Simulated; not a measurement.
**MgH (doublet): one geometry, many settings at distance Mg1–H2 = 2.379 Å**

What do other methods and options give for MgH (doublet) at this geometry, and how long do they take?

Method: the settings change from run to run; program: unnamed code, Gaussian basis.

24 further runs of the same task are left out: 8 for a known fault of the program, 15 that didn't finish, 1 set aside as unsound or not needed. Runs told in other sessions of the task aren't counted.

### 1 What is computed

The geometry derives from a PBE0/def2-TZVP stationary point (not a proven minimum). One bond is set to the value named and the two fragments are kept rigid.

2 atoms, charge 0, spin multiplicity 2.

Atoms are counted from 1 here; the program's logs count them from 0.

No contacts short enough for the rule that draws bonds.

### 2 MRCISD+Q(relaxed)(5,3)/6-31++G**

The input, in.yaml:

```yaml
crystal:
  periodic: [false, false, false]
  atoms:
    - {symbol: Mg, position_ang: [0.000000, 0.000000, 0.000000]}
    - {symbol: H, position_ang: [0.000000, 0.000000, 2.379000]}
basis:
  gaussian: {orbitals: "6-31++G**"}
magnetization: {spin_polarized: false, initial_magnetization: 1}
correlation: {method: fic_mrcisd_q_relaxed, electrons: all, active_space: {window: {electrons: 5, orbitals: 3}}}
accuracy: high
```

Started as:

```console
$ dft run in.yaml --threads 1 --pin off --events-out ev --progress --plain --max-ram 2393MiB
```

Output, cut to the lines that bear on the results:

```text
Functional definition: HF
  name "HF"
  cite "Fock, Z. Phys. 61, 126 (1930) doi:10.1007/BF01340294"
  parent pbe
[...]
430 factors; integrals over basis functions are off by at most 3.3e-9 eV
[...]
mean field -5445.04776168 eV, -200.1018144558 hartree, gradient 2.3e-8 eV, S^2 0.750000; 1 other end points of the search recorded, 0 dependent functions left out
reference -5445.04776168 eV, -200.1018144558 hartree; 7, 6 occupied and 22, 23 virtual orbitals, 430 factors
state -5445.04776168 eV, -200.1018144558 hartree
contracted CI cycle   1: correlation 0.00000000 eV, 0.0000000000 hartree, residual 8.14e0 eV
contracted CI cycle   2: correlation -1.03736164 eV, -0.0381223370 hartree, residual 2.81e0 eV
contracted CI cycle   3: correlation -1.22810344 eV, -0.0451319692 hartree, residual 1.37e0 eV
contracted CI cycle   4: correlation -1.28158980 eV, -0.0470975563 hartree, residual 6.99e-1 eV
contracted CI cycle   5: correlation -1.29649259 eV, -0.0476452238 hartree, residual 3.69e-1 eV
contracted CI cycle   6: correlation -1.29972388 eV, -0.0477639717 hartree, residual 1.65e-1 eV
contracted CI cycle   7: correlation -1.30039042 eV, -0.0477884665 hartree, residual 6.11e-2 eV
contracted CI cycle   8: correlation -1.30047232 eV, -0.0477914763 hartree, residual 2.40e-2 eV
contracted CI cycle   9: correlation -1.30048248 eV, -0.0477918498 hartree, residual 7.69e-3 eV
contracted CI cycle  10: correlation -1.30048386 eV, -0.0477919004 hartree, residual 2.90e-3 eV
contracted CI cycle  11: correlation -1.30048406 eV, -0.0477919076 hartree, residual 1.31e-3 eV
contracted CI cycle  12: correlation -1.30048409 eV, -0.0477919086 hartree, residual 4.22e-4 eV
contracted CI cycle  13: correlation -1.30048409 eV, -0.0477919088 hartree, residual 1.61e-4 eV
contracted CI cycle  14: correlation -1.30048409 eV, -0.0477919088 hartree, residual 6.77e-5 eV
contracted CI cycle  15: correlation -1.30048409 eV, -0.0477919088 hartree, residual 2.09e-5 eV
contracted CI cycle  16: correlation -1.30048409 eV, -0.0477919088 hartree, residual 7.87e-6 eV
contracted CI cycle  17: correlation -1.30048409 eV, -0.0477919088 hartree, residual 3.31e-6 eV
contracted CI cycle  18: correlation -1.30048409 eV, -0.0477919088 hartree, residual 1.70e-6 eV
contracted CI cycle  19: correlation -1.30048409 eV, -0.0477919088 hartree, residual 8.12e-7 eV
contracted CI cycle  20: correlation -1.30048409 eV, -0.0477919088 hartree, residual 3.32e-7 eV
state -5445.04776168 eV, -200.1018144558 hartree; corrected -5446.46490928 eV, -200.1538936694 hartree
WARN: 2 active orbitals are nearly empty or full. The corrections depend on them more than the energy does, and are more stable in an active space without them
Total energy: -5446.46490928 eV, -200.1538936694 hartree
```

Wall time 0.91 s (1 thread of AMD EPYC 7B13, shared host).

From the report: 3 determinants; active occupations 2.00, 2.00, 1.00. The report marks this result as in doubt.

### 3 MP2 on UHF/x2c-TZVPPall

The input, in.yaml:

```yaml
crystal:
  periodic: [false, false, false]
  atoms:
    - {symbol: Mg, position_ang: [0.000000, 0.000000, 0.000000]}
    - {symbol: H, position_ang: [0.000000, 0.000000, 2.379000]}
basis:
  gaussian: {orbitals: x2c-TZVPPall}
magnetization: {spin_polarized: true, initial_magnetization: 1}
correlation: {method: mp2, electrons: outside_noble_gas}
```

The command is unchanged.

Output, cut to the lines that bear on the results:

```text
Functional definition: HF
  name "HF"
  cite "Fock, Z. Phys. 61, 126 (1930) doi:10.1007/BF01340294"
  parent pbe
[...]
346 factors; integrals over basis functions are off by at most 1.5e-3 eV
[...]
mean field -5453.92078676 eV, -200.4278921132 hartree, gradient 1.4e-6 eV, S^2 0.889218; 3 other end points of the search recorded, 0 dependent functions left out
5 core orbitals not correlated: weight in the atoms' cores, before any rotation towards them, 1.000 or more for the frozen orbitals, at most 0.000 for the correlated occupied ones
reference -5453.92078676 eV, -200.4278921132 hartree; 2, 1 occupied and 39, 40 virtual orbitals, 346 factors
second order -0.65569017 eV of doubles, -0.00000000 eV of singles
Total energy: -5454.57647693 eV, -200.4519882826 hartree
Relativity: scalar
```

Wall time 0.39 s (1 thread of AMD EPYC 7B13, shared host).

From the report: ⟨S²⟩ of the determinant 0.889 (pure doublet: 0.75).

### 4 CISDT/6-31++G**

The input, in.yaml:

```yaml
crystal:
  periodic: [false, false, false]
  atoms:
    - {symbol: Mg, position_ang: [0.000000, 0.000000, 0.000000]}
    - {symbol: H, position_ang: [0.000000, 0.000000, 2.379000]}
basis:
  gaussian: {orbitals: "6-31++G**"}
magnetization: {spin_polarized: false, initial_magnetization: 1}
correlation: {active_space: {ras: {orbitals: [1, 1, 22], electrons: 3, max_holes: 3, max_particles: 3}, fixed_orbitals: true}}
output: {forces: true}
```

The command is unchanged.

Output, cut to the lines that bear on the results:

```text
Functional definition: HF
  name "HF"
  cite "Fock, Z. Phys. 61, 126 (1930) doi:10.1007/BF01340294"
  parent pbe
[...]
231 factors; integrals over basis functions are off by at most 6.0e-4 eV
[...]
mean field -5445.04775428 eV, -200.1018141838 hartree, gradient 2.8e-6 eV, S^2 0.750000; 1 other end points of the search recorded, 0 dependent functions left out
reference -5445.04775428 eV, -200.1018141838 hartree; 7, 6 occupied and 22, 23 virtual orbitals, 231 factors
state -5446.25074529 eV, -200.1460232879 hartree
[...]
Total energy: -5446.25074529 eV, -200.1460232879 hartree
Atom 0 at     0.000000     0.000000     0.000000 Å, force     0.000000     0.000000     1.233742 eV/Å
Atom 1 at     0.000000     0.000000     2.379000 Å, force    -0.000000    -0.000000    -1.233742 eV/Å
Dipole moment:     0.000000    -0.000000    -0.422161 e Å
```

It took 0.76 s on 1 thread of AMD EPYC 7B13, shared host.

From the report: 2,012 determinants.

### 5 CCSDT on ROHF/def2-SVPD

The input, in.yaml:

```yaml
crystal:
  periodic: [false, false, false]
  atoms:
    - {symbol: Mg, position_ang: [0.000000, 0.000000, 0.000000]}
    - {symbol: H, position_ang: [0.000000, 0.000000, 2.379000]}
basis:
  gaussian: {orbitals: def2-SVPD}
magnetization: {spin_polarized: false, initial_magnetization: 1}
correlation: {method: ccsdt, electrons: outside_noble_gas, diis_vectors: 4}
scf: {lower_state_search: off}
output: {forces: true}
```

Same command.

Output, cut to the lines that bear on the results:

```text
Functional definition: HF
  name "HF"
  cite "Fock, Z. Phys. 61, 126 (1930) doi:10.1007/BF01340294"
  parent pbe
[...]
413 factors; integrals over basis functions are off by at most 1.1e-7 eV
[...]
mean field -5443.40565826 eV, -200.0414682682 hartree, gradient 7.7e-7 eV, S^2 0.750000; 0 other end points of the search recorded, 0 dependent functions left out
5 core orbitals not correlated: weight in the atoms' cores, before any rotation towards them, 1.000 or more for the frozen orbitals, at most 0.000 for the correlated occupied ones
reference -5443.40565826 eV, -200.0414682682 hartree; 2, 1 occupied and 22, 23 virtual orbitals, 413 factors
second order -0.77199230 eV of doubles, -0.02365767 eV of singles
cycle   1  -1.01724131 eV  change   -2.2e-1 eV  update   6.4e-2
[...]
cycle  20  -1.29440240 eV  change    1.7e-7 eV  update   7.1e-8
[...]
Total energy: -5444.70006066 eV, -200.0890366792 hartree
Atom 0 at     0.000000     0.000000     0.000000 Å, force     0.000000     0.000000     1.292317 eV/Å
Atom 1 at     0.000000     0.000000     2.379000 Å, force    -0.000000    -0.000000    -1.292317 eV/Å
Dipole moment:    -0.000000    -0.000000    -0.465407 e Å
Checks for a lower state left out: starts, cluster_reference, orbital_swaps, neighbouring_geometries, increment
```

It took 1.8 s on 1 thread of AMD EPYC 7B13, shared host.

From the report: correlation -1.2944 eV; T1 0.099; largest double amplitude 0.10.

### 6 CISD/6-31G

The input, in.yaml:

```yaml
crystal:
  periodic: [false, false, false]
  atoms:
    - {symbol: Mg, position_ang: [0.000000, 0.000000, 0.000000]}
    - {symbol: H, position_ang: [0.000000, 0.000000, 2.379000]}
basis:
  gaussian: {orbitals: 6-31G}
magnetization: {spin_polarized: false, initial_magnetization: 1}
correlation: {active_space: {ras: {orbitals: [6, 1, 8], electrons: 13, max_holes: 2, max_particles: 2}, fixed_orbitals: true}}
scf: {lower_state_search: light}
```

The command is unchanged.

Output:

```text
Functional definition: HF
  name "HF"
  cite "Fock, Z. Phys. 61, 126 (1930) doi:10.1007/BF01340294"
  parent pbe
  exchange = exact_x
  correlation = 0
164 factors; integrals over basis functions are off by at most 2.3e-4 eV
mean field evaluation 1: about -5444.6324 eV, gradient 2.7e0 eV
mean field evaluation 2: about -5444.6375 eV, gradient 2.7e0 eV
mean field evaluation 4: about -5444.7874 eV, gradient 5.0e-1 eV
mean field evaluation 8: about -5444.7475 eV, gradient 1.4e-1 eV
mean field evaluation 16: about -5444.9295 eV, gradient 8.1e-7 eV
mean field -5444.92947028 eV, -200.0974673272 hartree, gradient 5.8e-6 eV, S^2 0.750000; 0 other end points of the search recorded, 0 dependent functions left out
reference -5444.92947028 eV, -200.0974673272 hartree; 7, 6 occupied and 8, 9 virtual orbitals, 164 factors
state -5446.04979240 eV, -200.1386384054 hartree
Total energy: -5446.04979240 eV, -200.1386384054 hartree
```

Run time: 0.45 s. Hardware: 1 thread of AMD EPYC 7B13, shared host.

From the report: 1,885 determinants.

### 7 CCSDT on ROHF/cc-pVDZ

The input, in.yaml:

```yaml
crystal:
  periodic: [false, false, false]
  atoms:
    - {symbol: Mg, position_ang: [0.000000, 0.000000, 0.000000]}
    - {symbol: H, position_ang: [0.000000, 0.000000, 2.379000]}
basis:
  gaussian: {orbitals: cc-pVDZ}
magnetization: {spin_polarized: false, initial_magnetization: 1}
correlation: {method: ccsdt, electrons: outside_noble_gas, diis_vectors: 1}
scf: {lower_state_search: light}
```

Same command.

Output, cut to the lines that bear on the results:

```text
Functional definition: HF
  name "HF"
  cite "Fock, Z. Phys. 61, 126 (1930) doi:10.1007/BF01340294"
  parent pbe
[...]
384 factors; integrals over basis functions are off by at most 2.4e-7 eV
[...]
mean field -5445.36015474 eV, -200.1132946890 hartree, gradient 1.9e-6 eV, S^2 0.750000; 5 other end points of the search recorded, 0 dependent functions left out
[...]
determinant -5445.36015474 eV, -200.1132946890 hartree, with singles and doubles -5446.56919810 eV, -200.1577262129 hartree
determinant -5442.61545939 eV, -200.0124289954 hartree, with singles and doubles -5444.43230413 eV, -200.0791968080 hartree
determinant -5442.39798154 eV, -200.0044368318 hartree, with singles and doubles -5444.09004209 eV, -200.0666189100 hartree
5 core orbitals not correlated: weight in the atoms' cores, before any rotation towards them, 1.000 or more for the frozen orbitals, at most 0.000 for the correlated occupied ones
reference -5445.36015474 eV, -200.1132946890 hartree; 2, 1 occupied and 16, 17 virtual orbitals, 384 factors
second order -0.72462456 eV of doubles, -0.02653396 eV of singles
cycle   1  -0.95322737 eV  change   -2.0e-1 eV  update   6.6e-2
[...]
cycle  28  -1.25462031 eV  change   -8.8e-8 eV  update   8.4e-8
Total energy: -5446.61477505 eV, -200.1594011351 hartree
```

It took 1.3 s on 1 thread of AMD EPYC 7B13, shared host.

From the report: correlation -1.2546 eV; T1 0.110; largest double amplitude 0.14.

### 8 CCSDT on ROHF/def2-mTZVP

The input, in.yaml:

```yaml
crystal:
  periodic: [false, false, false]
  atoms:
    - {symbol: Mg, position_ang: [0.000000, 0.000000, 0.000000]}
    - {symbol: H, position_ang: [0.000000, 0.000000, 2.379000]}
basis:
  gaussian: {orbitals: def2-mTZVP, point_charges: [{charge: 0.50, position_ang: [4.361, -0.576, 0.303]}]}
magnetization: {spin_polarized: false, initial_magnetization: 1}
correlation: {method: ccsdt, electrons: outside_noble_gas}
scf: {lower_state_search: full}
```

Same command.

Output, cut to the lines that bear on the results:

```text
Functional definition: HF
  name "HF"
  cite "Fock, Z. Phys. 61, 126 (1930) doi:10.1007/BF01340294"
  parent pbe
[...]
304 factors; integrals over basis functions are off by at most 2.2e-7 eV
[...]
mean field -5445.07684559 eV, -200.1028832697 hartree, gradient 1.9e-6 eV, S^2 0.750000; 2 other end points of the search recorded, 0 dependent functions left out
[...]
5 core orbitals not correlated: weight in the atoms' cores, before any rotation towards them, 1.000 or more for the frozen orbitals, at most 0.000 for the correlated occupied ones
reference -5445.07684559 eV, -200.1028832697 hartree; 2, 1 occupied and 10, 11 virtual orbitals, 304 factors
second order -0.49338045 eV of doubles, -0.09486099 eV of singles
cycle   1  -0.79416276 eV  change   -2.0e-1 eV  update   6.9e-2
[...]
cycle  14  -1.01556650 eV  change    3.1e-7 eV  update   3.1e-7
Total energy: -5446.09241209 eV, -200.1402046503 hartree
```

Wall time 0.39 s (1 thread of AMD EPYC 7B13, shared host).

From the report: correlation -1.0156 eV; T1 0.097; largest double amplitude 0.12.

### 9 MP2 on UHF/cc-pVTZ

The input, in.yaml:

```yaml
crystal:
  periodic: [false, false, false]
  atoms:
    - {symbol: Mg, position_ang: [0.000000, 0.000000, 0.000000]}
    - {symbol: H, position_ang: [0.000000, 0.000000, 2.379000]}
basis:
  gaussian: {orbitals: cc-pVTZ}
magnetization: {spin_polarized: true, initial_magnetization: 1}
correlation: {method: mp2, electrons: all}
output: {forces: true}
```

Same command.

Output, cut to the lines that bear on the results:

```text
Functional definition: HF
  name "HF"
  cite "Fock, Z. Phys. 61, 126 (1930) doi:10.1007/BF01340294"
  parent pbe
[...]
264 factors; integrals over basis functions are off by at most 1.6e-3 eV
[...]
mean field -5445.77993629 eV, -200.1287213766 hartree, gradient 2.9e-6 eV, S^2 0.890213; 0 other end points of the search recorded, 0 dependent functions left out
reference -5445.77993629 eV, -200.1287213766 hartree; 7, 6 occupied and 41, 42 virtual orbitals, 264 factors
second order -1.17064319 eV of doubles, -0.00000000 eV of singles
[...]
Total energy: -5446.95057949 eV, -200.1717417204 hartree
Atom 0 at     0.000000     0.000000     0.000000 Å, force    -0.000000     0.000000     1.590072 eV/Å
Atom 1 at     0.000000     0.000000     2.379000 Å, force     0.000000    -0.000000    -1.590072 eV/Å
Dipole moment:    -0.000000    -0.000000    -0.552597 e Å
```

Run time: 0.33 s. Hardware: 1 thread of AMD EPYC 7B13, shared host.

From the report: ⟨S²⟩ of the determinant 0.890 (pure doublet: 0.75).

### 10 BCCD(T) on ROHF/x2c-TZVPPall

The input, in.yaml:

```yaml
crystal:
  periodic: [false, false, false]
  atoms:
    - {symbol: Mg, position_ang: [0.000000, 0.000000, 0.000000]}
    - {symbol: H, position_ang: [0.000000, 0.000000, 2.379000]}
basis:
  gaussian: {orbitals: x2c-TZVPPall}
magnetization: {spin_polarized: false, initial_magnetization: 1}
correlation: {method: bccd_t, electrons: all}
```

The command is unchanged.

Output, cut to the lines that bear on the results:

```text
Functional definition: HF
  name "HF"
  cite "Fock, Z. Phys. 61, 126 (1930) doi:10.1007/BF01340294"
  parent pbe
[...]
346 factors; integrals over basis functions are off by at most 1.5e-3 eV
[...]
mean field -5453.67981688 eV, -200.4190366333 hartree, gradient 1.9e-6 eV, S^2 0.750000; 4 other end points of the search recorded, 0 dependent functions left out
[...]
determinant -5453.67981688 eV, -200.4190366333 hartree, with singles and doubles -5459.60099390 eV, -200.6366358754 hartree
determinant -5450.72229184 eV, -200.3103495929 hartree, with singles and doubles -5457.03643652 eV, -200.5423901301 hartree
reference -5453.67981688 eV, -200.4190366333 hartree; 7, 6 occupied and 39, 40 virtual orbitals, 346 factors
second order -5.31835167 eV of doubles, -0.02682529 eV of singles
cycle   1  -5.91484774 eV  change   -1.4e-1 eV  update   3.3e-2
[...]
cycle  12  -5.92523904 eV  change   -6.3e-6 eV  update   4.4e-6
perturbative correction -0.07097883 eV, -0.0026084239 hartree
Total energy: -5459.67603475 eV, -200.6393935756 hartree
Relativity: scalar
```

It took 3.3 s on 1 thread of AMD EPYC 7B13, shared host.

From the report: correlation -5.9962 eV; largest double amplitude 0.10.

### 11 All runs side by side

 † marks a result that the program doubts.

| level | correlated | functions | energy (eV) | time |
| --- | --- | --- | --- | --- |
| MRCISD+Q(relaxed)(5,3)/6-31++G** † | all | 29 | -5446.4649 | 0.91 s |
| MP2 on UHF/x2c-TZVPPall | outside noble gas | 46 | -5454.5765 | 0.39 s |
| CISDT/6-31++G** | outside noble gas | 29 | -5446.2507 | 0.76 s |
| CCSDT on ROHF/def2-SVPD | outside noble gas | 29 | -5444.7001 | 1.8 s |
| CISD/6-31G | all | 15 | -5446.0498 | 0.45 s |
| CCSDT on ROHF/cc-pVDZ | outside noble gas | 23 | -5446.6148 | 1.3 s |
| CCSDT on ROHF/def2-mTZVP (beside a point charge) | outside noble gas | 17 | -5446.0924 | 0.39 s |
| MP2 on UHF/cc-pVTZ | all | 48 | -5446.9506 | 0.33 s |
| BCCD(T) on ROHF/x2c-TZVPPall | all | 46 | -5459.6760 | 3.3 s |

### 12 Results

```
quantity                                value
    runs                                    9
quickest           MP2 on UHF/cc-pVTZ, 0.33 s
 slowest  BCCD(T) on ROHF/x2c-TZVPPall, 3.3 s
```

In words: Total energies in different bases, with other cores or another treatment of relativity can't be set against each other. BCCD(T) on ROHF/x2c-TZVPPall took 10 times as long as MP2 on UHF/cc-pVTZ; the jobs differ in more than the method.
